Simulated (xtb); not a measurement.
A run for xtb: GFN2-xTB on H3Si (SMILES [SiH3]), 2S+1 = 2, a point of a bond scan (R = 1.779 Å).

```
$ xtb mol.xyz --gfn 2 --sp --chrg 0 --uhf 1
4

Si    -0.00039066     0.00003853     0.08029000
H     -0.68912948     1.54578203    -0.46978789
H      1.40562591    -0.14536868    -0.36778657
H     -0.82581695    -1.14332879    -0.37816514
```

The head of its log:

```
[...]
           -------------------------------------------------
          |                Calculation Setup                |
           -------------------------------------------------



           -------------------------------------------------
          |                 G F N 2 - x T B                 |
           -------------------------------------------------

        Reference                      10.1021/acs.jctc.8b01176
      * Hamiltonian:
        H0-scaling (s, p, d)           1.850000    2.230000    2.230000
        zeta-weighting                 0.500000
      * Dispersion:
        s8                             2.700000
        a1                             0.520000
        a2                             5.000000
        s9                             5.000000
      * Repulsion:
        kExp                           1.500000    1.000000
        rExp                           1.000000
      * Coulomb:
        alpha                          2.000000
        third order                    shell-resolved
        anisotropic                    true
        a3                             3.000000
        a5                             4.000000
        cn-shift                       1.200000
        cn-exp                         4.000000
        max-rad                        5.000000


          ...................................................
          :                      SETUP                      :
          :.................................................:
          :  # basis functions                  13          :
          :  # atomic orbitals                  12          :
          :  # shells                            6          :
          :  # electrons                         7          :
          :  max. iterations                   250          :
          :  Hamiltonian                  GFN2-xTB          :
          :  restarted?                      false          :
          :  GBSA solvation                  false          :
          :  PC potential                    false          :
          :  electronic temp.          300.0000000     K    :
          :  accuracy                    1.0000000          :
          :  -> integral cutoff          0.2500000E+02      :
          :  -> integral neglect         0.1000000E-07      :
          :  -> SCF convergence          0.1000000E-05 Eh   :
          :  -> wf. convergence          0.1000000E-03 e    :
          :  Broyden damping             0.4000000          :
          :  net charge                          0          :
          :  unpaired electrons                  1          :
          ...................................................

 iter      E             dE          RMSdq      gap      omega  full diag
   1     -3.1580748 -0.315807E+01  0.501E+00    2.49       0.0  T
   2     -3.1859904 -0.279157E-01  0.320E+00    2.45       1.0  T
```

### Question
What total energy does the run end on?

### Answer
-3.1699 hartree.
